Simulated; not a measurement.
HfRh (CsCl type, Pm-3m), PBEsol (plane waves, PAW), all energies at zero smearing, with the estimated change up to a 700 eV cutoff added, with one set of potentials and settings (totals compare only within such a set). Cell of 2 atoms (1 Rh, 1 Hf): -21938.415 eV.

| element | reference phase | E (eV/atom) |
|---|---|---|
| Rh | Fm-3m, 1 atoms in the cell | -6338.7479 |
| Hf | P6_3/mmc, 2 atoms in the cell | -15598.0268 |

Formation energy per atom, worked out: (-21938.415 − 1×(-6338.7479) − 1×(-15598.0268))/2 = -0.820 eV/atom (-79 kJ per mol of atoms), at 0 K, without zero-point energy or fitted corrections.

Measured, for comparison: ΔH_f (eV/atom) -0.99 [room temperature; 298 K; as given in Amanda Wang, Ryan Kingsbury, Matthew McDermott et al., Scientific Reports (2021), doi:10.1038/s41598-021-94550-5] against -0.82. The calculation is for a static lattice.

The workflow started from an entry of the Crystallography Open Database (COD). Its standing as an ambient phase is unchecked. Symmetry was held in the PBEsol relaxation; its stability against distortions is not shown here. The run is not spin-polarised. The references are the lowest solids computed at this level, not always the standard phases. Spin–orbit coupling is left out wherever it is not named.

Potentials: the later of the program's two PAW sets.
